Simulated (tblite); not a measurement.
# ClF (chlorine monofluoride) at GFN2-xTB

We compute the response to a field of ClF (chlorine monofluoride). Input form: a Python script.

The results are computed with tblite 0.8.0.

12 further runs of the same task are left out: 12 set aside as unsound or not needed.

**Experimental background.**

NIST CCCBDB quotes, for the gas: dipole moment 0.88 D.

The runs below are set against these values where they give the same quantity.

## (1) The structure to begin with

The species is ClF (2 atoms), meant as a singlet with charge 0. SMILES: `FCl`. Geometry: relaxed at PBE0-D4/def2-TZVP.

Bond lengths: F1–Cl2 1.620 Å.

## (2) The response to a field at GFN2-xTB

The input, geom.xyz:

```xyz
2
start geometry
F      0.000000     0.000000     0.031290
Cl     0.000000     0.000000     1.650960
```

The input, run.py:

```python
import json
import numpy as np
from tblite.interface import Calculator
from tblite.library import ffi
from tblite.interface import symbols_to_numbers

symbols = list(map(str, np.loadtxt("geom.xyz", skiprows=2, usecols=0, dtype=str, ndmin=1)))
numbers = np.array(symbols_to_numbers(symbols))
positions = np.loadtxt("geom.xyz", skiprows=2, usecols=(1, 2, 3), ndmin=2) / 0.5291772

def dipole(field):
    tb = Calculator("GFN2-xTB", numbers, positions, charge=0, uhf=0)
    tb.set("verbosity", 0)
    tb.set("accuracy", 0.01)
    tb.add("electric-field", ffi.new("double[3]", list(field)))
    return tb.singlepoint()

F = 0.001  # field step, atomic units
wfn = dipole([0.0, 0.0, 0.0])
alpha = np.array([(dipole(F * v).get('dipole') - dipole(-F * v).get('dipole')) / (2 * F) for v in np.eye(3)])
print(f"E = {wfn.get('energy'):.8f} Eh")
print("polarizability tensor (bohr^3)")
for row in alpha:
    print("".join(f"{v:12.4f}" for v in row))
w = np.linalg.eigvalsh((alpha + alpha.T) / 2)
print("principal values", np.round(w, 3), " isotropic %.3f" % w.mean())
out = {k: np.asarray(wfn.get(k)).tolist() for k in ("energy", "gradient", "charges", "dipole", "orbital-energies", "orbital-occupations")}
out.update(symbols=symbols, positions=(positions * 0.529177210903).tolist(), alpha=alpha.tolist())
json.dump(out, open("results.json", "w"))
```

Command:

```console
$ python run.py
```

The log of the run:

```text
E = -9.21711150 Eh
polarizability tensor (bohr^3)
     23.3333      0.0000      0.0000
      0.0000     23.3333      0.0000
     -0.0000     -0.0000     40.5106
principal values [23.333 23.333 40.511]  isotropic 29.059
```

Run time: 0.1 s. Hardware: 1 thread of Intel Xeon 6975P-C (Granite Rapids), shared host.

## (3) Summary of results

Level: GFN2-xTB.

```
                  quantity        value
              total energy  -9.21711 Eh
             dipole moment       1.53 D
               HOMO energy    -12.69 eV
               LUMO energy     -8.31 eV
             HOMO–LUMO gap      4.37 eV
  largest force on an atom   1.413 eV/Å
mean static polarisability   29.1 bohr³
```

What this shows: The largest force is 1.41 eV/Å: the shape isn't a stationary point for this species at this level. The measured dipole moment is 0.88 D (NIST CCCBDB); the computed value is 0.65 D (74 %) too high.
